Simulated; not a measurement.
# C2HSi (doublet): correlated methods under varied settings

Aim: run C2HSi (doublet) at one geometry under a spread of methods and options, and see what each costs and gives.

Method: the settings change from run to run; program: unnamed code, Gaussian basis.

24 further runs of the same task are left out: 5 that didn't finish, 19 set aside as unsound or not needed. Runs told in other sessions of the task aren't counted.

## (1) The geometry

The geometry is a PBE0/def2-TZVP stationary point (not a proven minimum).

4 atoms, charge 0, spin multiplicity 2.

Atoms are counted from 1 here; the program's logs count them from 0.

Bond lengths: C1–C2 1.222 Å, C1–H4 1.067 Å, C2–Si3 1.799 Å. Angles: C2–C1–H4 180.0°, C1–C2–Si3 180.0°.

Coordinates:

```xyz
4

C     0.0000    0.0000    0.7942
C     0.0000    0.0000   -0.4278
Si    0.0000    0.0000   -2.2271
H     0.0000    0.0000    1.8608
```

## (2) MP2 on ROHF/cc-pVDZ

The input, in.yaml:

```yaml
crystal:
  periodic: [false, false, false]
  atoms:
    - {symbol: C, position_ang: [0.000000, 0.000000, 0.794175]}
    - {symbol: C, position_ang: [0.000000, 0.000000, -0.427825]}
    - {symbol: Si, position_ang: [0.000000, 0.000000, -2.227125]}
    - {symbol: H, position_ang: [0.000000, 0.000000, 1.860775]}
basis:
  gaussian: {orbitals: cc-pVDZ}
magnetization: {spin_polarized: false, initial_magnetization: 1}
correlation: {method: mp2, electrons: outside_noble_gas}
accuracy: high
output: {forces: true}
```

Launch:

```sh
$ dft run in.yaml --threads 1 --pin off --events-out ev --progress --plain --max-ram 2393MiB
```

The program printed:

```text
Functional definition: HF
  name "HF"
  cite "Fock, Z. Phys. 61, 126 (1930) doi:10.1007/BF01340294"
  parent pbe
  exchange = exact_x
  correlation = 0
1004 factors; integrals over basis functions are off by at most 2.9e-9 eV
mean field evaluation 1: about -9933.1930 eV, gradient 2.4e1 eV
mean field evaluation 2: about -9933.2011 eV, gradient 2.4e1 eV
mean field evaluation 4: about -9935.4937 eV, gradient 3.2e0 eV
mean field evaluation 8: about -9935.5860 eV, gradient 4.4e-1 eV
mean field evaluation 16: about -9935.5888 eV, gradient 1.7e-8 eV
mean field evaluation 32: about -9935.5894 eV, gradient 2.9e-1 eV
mean field -9935.58879871 eV, -365.1261537686 hartree, gradient 4.9e-8 eV, S^2 0.750000; 2 other end points of the search recorded, 0 dependent functions left out
mean field evaluation 64: about -9935.4520 eV, gradient 2.6e0 eV
7 core orbitals not correlated: weight in the atoms' cores, before any rotation towards them, 1.000 or more for the frozen orbitals, at most 0.000 for the correlated occupied ones
reference -9935.58879871 eV, -365.1261537686 hartree; 7, 6 occupied and 37, 38 virtual orbitals, 1004 factors
second order -8.42763645 eV of doubles, -0.06855563 eV of singles
the calculation of the forces begins
Total energy: -9944.08499080 eV, -365.4383830688 hartree
Atom 0 at     0.000000     0.000000     0.794175 Å, force     0.000000     0.000000     2.308226 eV/Å
Atom 1 at     0.000000     0.000000    -0.427825 Å, force    -0.000000    -0.000000    -1.890337 eV/Å
Atom 2 at     0.000000     0.000000    -2.227125 Å, force     0.000000     0.000000    -0.879738 eV/Å
Atom 3 at     0.000000     0.000000     1.860775 Å, force     0.000000    -0.000000     0.461850 eV/Å
Dipole moment:     0.000000     0.000000     0.257368 e Å
```

It took 2.8 s on 1 thread of Arm Neoverse V1, shared host.

## (3) CCSD(T) on ROHF/cc-pVDZ

Edit in.yaml of step 2 so:

```diff
@@ -10,4 +10,3 @@
 magnetization: {spin_polarized: false, initial_magnetization: 1}
-correlation: {method: mp2, electrons: outside_noble_gas}
-accuracy: high
-output: {forces: true}
+correlation: {method: ccsd_t, electrons: valence}
+scf: {omitted_lower_state_checks: [cluster_reference]}
```

Launched as before.

The program printed:

```text
Functional definition: HF
  name "HF"
  cite "Fock, Z. Phys. 61, 126 (1930) doi:10.1007/BF01340294"
  parent pbe
  exchange = exact_x
  correlation = 0
these checks for a lower state are left out or cut short: cluster_reference
495 factors; integrals over basis functions are off by at most 1.3e-3 eV
mean field evaluation 1: about -9933.1977 eV, gradient 2.4e1 eV
mean field evaluation 2: about -9933.2026 eV, gradient 2.4e1 eV
mean field evaluation 4: about -9935.4940 eV, gradient 3.2e0 eV
mean field evaluation 8: about -9935.5886 eV, gradient 9.1e-2 eV
mean field evaluation 16: about -9935.5888 eV, gradient 2.1e-2 eV
mean field -9935.58875775 eV, -365.1261522632 hartree, gradient 1.1e-6 eV, S^2 0.750000; 2 other end points of the search recorded, 0 dependent functions left out
7 core orbitals not correlated: weight in the atoms' cores, before any rotation towards them, 1.000 or more for the frozen orbitals, at most 0.000 for the correlated occupied ones
reference -9935.58875775 eV, -365.1261522632 hartree; 7, 6 occupied and 37, 38 virtual orbitals, 495 factors
second order -8.42761174 eV of doubles, -0.06855553 eV of singles
cycle   1  -8.75086555 eV  change   -2.5e-1 eV  update   9.5e-2
cycle   2  -9.12062168 eV  change   -3.7e-1 eV  update   3.4e-2
cycle   3  -9.20934374 eV  change   -8.9e-2 eV  update   1.7e-2
cycle   4  -9.21534845 eV  change   -6.0e-3 eV  update   6.6e-3
cycle   5  -9.21775610 eV  change   -2.4e-3 eV  update   3.2e-3
cycle   6  -9.21760067 eV  change    1.6e-4 eV  update   1.7e-3
cycle   7  -9.21771362 eV  change   -1.1e-4 eV  update   6.4e-4
cycle   8  -9.21778359 eV  change   -7.0e-5 eV  update   2.4e-4
cycle   9  -9.21772512 eV  change    5.8e-5 eV  update   7.9e-5
cycle  10  -9.21773109 eV  change   -6.0e-6 eV  update   3.1e-5
cycle  11  -9.21773624 eV  change   -5.2e-6 eV  update   1.3e-5
perturbative correction -0.42793066 eV, -0.0157261616 hartree
Total energy: -9945.23442465 eV, -365.4806239838 hartree
Checks for a lower state left out: cluster_reference
```

It took 1.4 s on 1 thread of Arm Neoverse V1, shared host.

From the report: correlation -9.6457 eV; T1 0.023; largest double amplitude 0.08.

## (4) CCSD(T) on UHF/cc-pVDZ

Edit in.yaml of step 3 so:

```diff
@@ -9,4 +9,3 @@
   gaussian: {orbitals: cc-pVDZ}
-magnetization: {spin_polarized: false, initial_magnetization: 1}
-correlation: {method: ccsd_t, electrons: valence}
-scf: {omitted_lower_state_checks: [cluster_reference]}
+magnetization: {spin_polarized: true, initial_magnetization: 1}
+correlation: {method: ccsd_t, electrons: all}
```

The command is unchanged.

The program printed:

```text
Functional definition: HF
  name "HF"
  cite "Fock, Z. Phys. 61, 126 (1930) doi:10.1007/BF01340294"
  parent pbe
  exchange = exact_x
  correlation = 0
495 factors; integrals over basis functions are off by at most 1.3e-3 eV
mean field evaluation 1: about -9933.0998 eV, gradient 1.8e1 eV
mean field evaluation 2: about -9933.1047 eV, gradient 1.8e1 eV
mean field evaluation 4: about -9935.6409 eV, gradient 2.4e0 eV
mean field evaluation 8: about -9935.7845 eV, gradient 2.9e-1 eV
mean field evaluation 16: about -9935.8075 eV, gradient 3.1e-6 eV
mean field evaluation 32: about -9935.8075 eV, gradient 3.6e-3 eV
mean field evaluation 64: about -9933.7150 eV, gradient 8.1e0 eV
mean field evaluation 96: about -9932.4873 eV, gradient 5.8e-2 eV
mean field evaluation 128: about -9933.3151 eV, gradient 7.1e0 eV
mean field evaluation 160: about -9931.1807 eV, gradient 1.0e-2 eV
mean field evaluation 192: about -9932.6697 eV, gradient 2.7e-3 eV
mean field evaluation 224: about -9930.7947 eV, gradient 1.3e1 eV
mean field evaluation 256: about -9935.8075 eV, gradient 1.3e-2 eV
mean field evaluation 288: about -9932.6644 eV, gradient 1.5e-1 eV
mean field evaluation 320: about -9932.4870 eV, gradient 8.3e-2 eV
mean field evaluation 352: about -9931.6291 eV, gradient 2.0e-1 eV
mean field evaluation 384: about -9931.1660 eV, gradient 3.5e-1 eV
mean field evaluation 416: about -9931.1807 eV, gradient 8.2e-4 eV
mean field -9935.80750723 eV, -365.1341911585 hartree, gradient 3.1e-6 eV, S^2 0.915768; 10 other end points of the search recorded, 0 dependent functions left out
determinant -9935.80750723 eV, -365.1341911585 hartree, with singles and doubles -9945.09747012 eV, -365.4755909979 hartree
determinant -9932.66969192 eV, -365.0188785728 hartree, with singles and doubles -9942.02660551 eV, -365.3627388048 hartree
determinant -9932.57312329 eV, -365.0153297410 hartree, with singles and doubles -9941.82613775 eV, -365.3553717506 hartree
determinant -9932.48767234 eV, -365.0121894766 hartree, with singles and doubles -9940.99653295 eV, -365.3248843363 hartree
reference -9935.80750723 eV, -365.1341911585 hartree; 14, 13 occupied and 37, 38 virtual orbitals, 495 factors
second order -8.29551093 eV of doubles, -0.00000000 eV of singles
cycle   1  -9.28986309 eV  change    1.0e-4 eV  update   2.8e-3
cycle   2  -9.29161339 eV  change   -1.8e-3 eV  update   1.9e-3
cycle   3  -9.29161239 eV  change    9.9e-7 eV  update   1.0e-3
cycle   4  -9.29162528 eV  change   -1.3e-5 eV  update   3.6e-4
cycle   5  -9.29258184 eV  change   -9.6e-4 eV  update   1.3e-4
cycle   6  -9.29287513 eV  change   -2.9e-4 eV  update   4.4e-5
cycle   7  -9.29288249 eV  change   -7.4e-6 eV  update   1.7e-5
perturbative correction -0.41916698 eV, -0.0154041022 hartree
Total energy: -9945.51955669 eV, -365.4911023932 hartree
```

It took 12 s on 1 thread of Arm Neoverse V1, shared host.

From the report: ⟨S²⟩ of the determinant 0.916 (pure doublet: 0.75); correlation -9.7120 eV; T1 0.027; largest double amplitude 0.08.

## (5) BCCD(T) on ROHF/cc-pVDZ

Edit in.yaml of step 4 so:

```diff
@@ -9,3 +9,5 @@
   gaussian: {orbitals: cc-pVDZ}
-magnetization: {spin_polarized: true, initial_magnetization: 1}
-correlation: {method: ccsd_t, electrons: all}
+magnetization: {spin_polarized: false, initial_magnetization: 1}
+hamiltonian: {pseudopotentials: {relativity: scalar}}
+correlation: {method: bccd_t, electrons: outside_noble_gas}
+output: {forces: true}
```

The command is unchanged.

The program printed:

```text
Functional definition: HF
  name "HF"
  cite "Fock, Z. Phys. 61, 126 (1930) doi:10.1007/BF01340294"
  parent pbe
  exchange = exact_x
  correlation = 0
495 factors; integrals over basis functions are off by at most 1.3e-3 eV
mean field evaluation 1: about -9948.7343 eV, gradient 2.4e1 eV
mean field evaluation 2: about -9948.7392 eV, gradient 2.4e1 eV
mean field evaluation 4: about -9951.0368 eV, gradient 3.2e0 eV
mean field evaluation 8: about -9951.1320 eV, gradient 9.1e-2 eV
mean field evaluation 16: about -9951.1108 eV, gradient 1.7e0 eV
mean field evaluation 32: about -9951.0920 eV, gradient 1.5e0 eV
mean field evaluation 64: about -9946.6441 eV, gradient 3.7e-3 eV
mean field evaluation 96: about -9946.8635 eV, gradient 3.9e-1 eV
mean field evaluation 128: about -9946.6441 eV, gradient 3.7e-3 eV
mean field -9951.13210767 eV, -365.6973598374 hartree, gradient 1.1e-6 eV, S^2 0.750000; 2 other end points of the search recorded, 0 dependent functions left out
mean field evaluation 160: about -9950.5925 eV, gradient 5.2e0 eV
7 core orbitals not correlated: weight in the atoms' cores, before any rotation towards them, 1.000 or more for the frozen orbitals, at most 0.000 for the correlated occupied ones
reference -9951.13210767 eV, -365.6973598374 hartree; 7, 6 occupied and 37, 38 virtual orbitals, 495 factors
second order -8.43007523 eV of doubles, -0.06847293 eV of singles
cycle   1  -8.77651181 eV  change   -2.8e-1 eV  update   9.5e-2
cycle   2  -9.12550878 eV  change   -3.5e-1 eV  update   3.4e-2
cycle   3  -9.19875004 eV  change   -7.3e-2 eV  update   1.8e-2
cycle   4  -9.20213972 eV  change   -3.4e-3 eV  update   7.5e-3
cycle   5  -9.20348195 eV  change   -1.3e-3 eV  update   4.0e-3
cycle   6  -9.20230860 eV  change    1.2e-3 eV  update   2.4e-3
cycle   7  -9.20151334 eV  change    8.0e-4 eV  update   1.1e-3
cycle   8  -9.20132713 eV  change    1.9e-4 eV  update   5.1e-4
cycle   9  -9.20117303 eV  change    1.5e-4 eV  update   2.3e-4
cycle  10  -9.20111344 eV  change    6.0e-5 eV  update   1.4e-4
cycle  11  -9.20118848 eV  change   -7.5e-5 eV  update   7.6e-5
cycle  12  -9.20117121 eV  change    1.7e-5 eV  update   2.9e-5
cycle  13  -9.20119669 eV  change   -2.5e-5 eV  update   1.1e-5
cycle  14  -9.20119440 eV  change    2.3e-6 eV  update   4.7e-6
cycle  15  -9.20119557 eV  change   -1.2e-6 eV  update   2.4e-6
cycle  16  -9.20119638 eV  change   -8.2e-7 eV  update   1.0e-6
perturbative correction -0.44681651 eV, -0.0164202039 hartree
the calculation of the forces begins
Total energy: -9960.78012057 eV, -366.0519177716 hartree
Relativity: scalar
Atom 0 at     0.000000     0.000000     0.794175 Å, force     0.000000    -0.000000     2.152247 eV/Å
Atom 1 at     0.000000     0.000000    -0.427825 Å, force     0.000000    -0.000000    -1.736762 eV/Å
Atom 2 at     0.000000     0.000000    -2.227125 Å, force    -0.000000    -0.000000    -0.981957 eV/Å
Atom 3 at     0.000000     0.000000     1.860775 Å, force    -0.000000     0.000000     0.566472 eV/Å
Dipole moment:     0.000000     0.000000     0.232082 e Å
```

It took 8 s on 1 thread of Arm Neoverse V1, shared host.

From the report: correlation -9.6480 eV; largest double amplitude 0.08.

## (6) CCSD on UHF/cc-pVDZ

The input, in.yaml:

```yaml
crystal:
  periodic: [false, false, false]
  atoms:
    - {symbol: C, position_ang: [0.000000, 0.000000, 0.794175]}
    - {symbol: C, position_ang: [0.000000, 0.000000, -0.427825]}
    - {symbol: Si, position_ang: [0.000000, 0.000000, -2.227125]}
    - {symbol: H, position_ang: [0.000000, 0.000000, 1.860775]}
basis:
  gaussian: {orbitals: cc-pVDZ, fitting: {mean_field: def2-universal-jkfit}}
magnetization: {spin_polarized: true, initial_magnetization: 1}
hamiltonian: {pseudopotentials: {relativity: none}}
correlation: {method: ccsd, electrons: all}
output: {forces: true}
```

The command is unchanged.

The program printed:

```text
Functional definition: HF
  name "HF"
  cite "Fock, Z. Phys. 61, 126 (1930) doi:10.1007/BF01340294"
  parent pbe
  exchange = exact_x
  correlation = 0
296 factors; integrals over basis functions are off by at most 1.9e-1 eV
mean field evaluation 1: about -9933.1032 eV, gradient 1.8e1 eV
mean field evaluation 2: about -9935.0462 eV, gradient 9.3e0 eV
mean field evaluation 4: about -9935.7526 eV, gradient 9.3e-1 eV
mean field evaluation 8: about -9935.8024 eV, gradient 3.2e-1 eV
mean field evaluation 16: about -9935.7721 eV, gradient 6.2e-1 eV
mean field evaluation 32: about -9935.8068 eV, gradient 4.1e-6 eV
mean field evaluation 64: about -9935.8063 eV, gradient 1.0e-1 eV
mean field evaluation 96: about -9932.4866 eV, gradient 2.0e-2 eV
mean field evaluation 128: about -9931.1759 eV, gradient 1.5e-1 eV
mean field evaluation 160: about -9932.6688 eV, gradient 2.0e-2 eV
mean field evaluation 192: about -9931.5135 eV, gradient 8.8e0 eV
mean field evaluation 224: about -9932.6447 eV, gradient 3.7e-1 eV
mean field evaluation 256: about -9932.4865 eV, gradient 3.3e-2 eV
mean field evaluation 288: about -9931.3022 eV, gradient 3.1e0 eV
mean field evaluation 320: about -9931.6347 eV, gradient 4.2e-4 eV
mean field evaluation 352: about -9931.4218 eV, gradient 8.9e0 eV
mean field -9935.80683568 eV, -365.1341664797 hartree, gradient 1.6e-6 eV, S^2 0.915908; 10 other end points of the search recorded, 0 dependent functions left out
determinant -9935.80683568 eV, -365.1341664797 hartree, with singles and doubles -9945.09822501 eV, -365.4756187393 hartree
determinant -9932.66883449 eV, -365.0188470628 hartree, with singles and doubles -9942.02701680 eV, -365.3627539195 hartree
determinant -9932.57239564 eV, -365.0153030004 hartree, with singles and doubles -9941.82667530 eV, -365.3553915053 hartree
determinant -9932.48661924 eV, -365.0121507757 hartree, with singles and doubles -9940.99701046 eV, -365.3249018847 hartree
reference -9935.80683568 eV, -365.1341664797 hartree; 14, 13 occupied and 37, 38 virtual orbitals, 296 factors
second order -8.29496177 eV of doubles, -0.00000000 eV of singles
cycle   1  -9.29130050 eV  change    8.9e-5 eV  update   2.8e-3
cycle   2  -9.29305214 eV  change   -1.8e-3 eV  update   1.9e-3
cycle   3  -9.29305106 eV  change    1.1e-6 eV  update   1.0e-3
cycle   4  -9.29306328 eV  change   -1.2e-5 eV  update   3.6e-4
cycle   5  -9.29401947 eV  change   -9.6e-4 eV  update   1.3e-4
cycle   6  -9.29431279 eV  change   -2.9e-4 eV  update   4.4e-5
cycle   7  -9.29432021 eV  change   -7.4e-6 eV  update   1.7e-5
cycle   8  -9.29431967 eV  change    5.4e-7 eV  update   6.9e-6
cycle   9  -9.29431856 eV  change    1.1e-6 eV  update   3.1e-6
cycle  10  -9.29431884 eV  change   -2.8e-7 eV  update   1.3e-6
cycle  11  -9.29431913 eV  change   -2.9e-7 eV  update   5.3e-7
cycle  12  -9.29431875 eV  change    3.7e-7 eV  update   2.4e-7
the calculation of the forces begins
Total energy: -9945.10115444 eV, -365.4757263939 hartree
Atom 0 at     0.000000     0.000000     0.794175 Å, force     0.000000    -0.000000     1.453692 eV/Å
Atom 1 at     0.000000     0.000000    -0.427825 Å, force    -0.000000     0.000000    -0.995627 eV/Å
Atom 2 at     0.000000     0.000000    -2.227125 Å, force    -0.000000     0.000000    -0.936005 eV/Å
Atom 3 at     0.000000     0.000000     1.860775 Å, force     0.000000    -0.000000     0.477940 eV/Å
Dipole moment:    -0.000000    -0.000000     0.221871 e Å
```

It took 19 s on 1 thread of Arm Neoverse V1, shared host.

From the report: ⟨S²⟩ of the determinant 0.916 (pure doublet: 0.75); correlation -9.2943 eV; T1 0.027; largest double amplitude 0.08.

## (7) All runs side by side

Where basis and cores are those of an earlier UCCSDT(Q)/cc-pVDZ run (-9945.2988 eV), and the records show the same count of frozen orbitals and kind of state, the miss against it is given; a blank cell means that this couldn't be shown.

```tsv
level	correlated	functions	energy (eV)	from UCCSDT(Q) (meV)	time
MP2 on ROHF/cc-pVDZ	outside noble gas	51	-9944.0850	1213.9	2.8 s
CCSD(T) on ROHF/cc-pVDZ	valence	51	-9945.2344	64.4	1.4 s
CCSD(T) on UHF/cc-pVDZ	all	51	-9945.5196		12 s
BCCD(T) on ROHF/cc-pVDZ (relativity set)	outside noble gas	51	-9960.7801		8 s
CCSD on UHF/cc-pVDZ	all	51	-9945.1012		19 s
```

## (8) What came out

| quantity | value |
| --- | --- |
| runs | 5 |
| quickest | CCSD(T) on ROHF/cc-pVDZ, 1.4 s |
| slowest | CCSD on UHF/cc-pVDZ, 19 s |

**Reading.** Total energies in different bases, with other cores or another treatment of relativity can't be set against each other. CCSD on UHF/cc-pVDZ took 13 times as long as CCSD(T) on ROHF/cc-pVDZ; the jobs differ in more than the method. Among the correlated runs with a miss given, it spans +64 to +1214 meV.
